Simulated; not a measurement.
In the unnamed program at the r²SCAN level (PAW), YB₂ in the hexagonal phase (P6/mmm; Y on 1a, B on 2d) relaxes to a = 3.301 Å, c = 3.862 Å. Its formation energy from the elements is -0.64 eV/atom, with no fitted shifts.

Electronic character: metallic (no gap).

Measured, for comparison: ΔH_f (eV/atom) -0.37 [room temperature; 298 K; as given in Amanda Wang, Ryan Kingsbury, Matthew McDermott et al., Scientific Reports (2021), doi:10.1038/s41598-021-94550-5] against -0.64. The calculation is for a static lattice.

The workflow started from a Materials Project entry (that database holds measured and hypothetical structures alike); the Crystallography Open Database files this formula in space group No. 191, but the cells were not matched. Whether it is the stable phase at ambient conditions was not checked. Symmetry was held in the r²SCAN relaxation; its stability against distortions is not shown here. The run is not spin-polarised. The references are the lowest solids computed at this level, not always the standard phases. Scalar-relativistic: spin–orbit coupling is off unless named, which matters more the heavier the elements.

Potentials: the later of the program's two PAW sets.
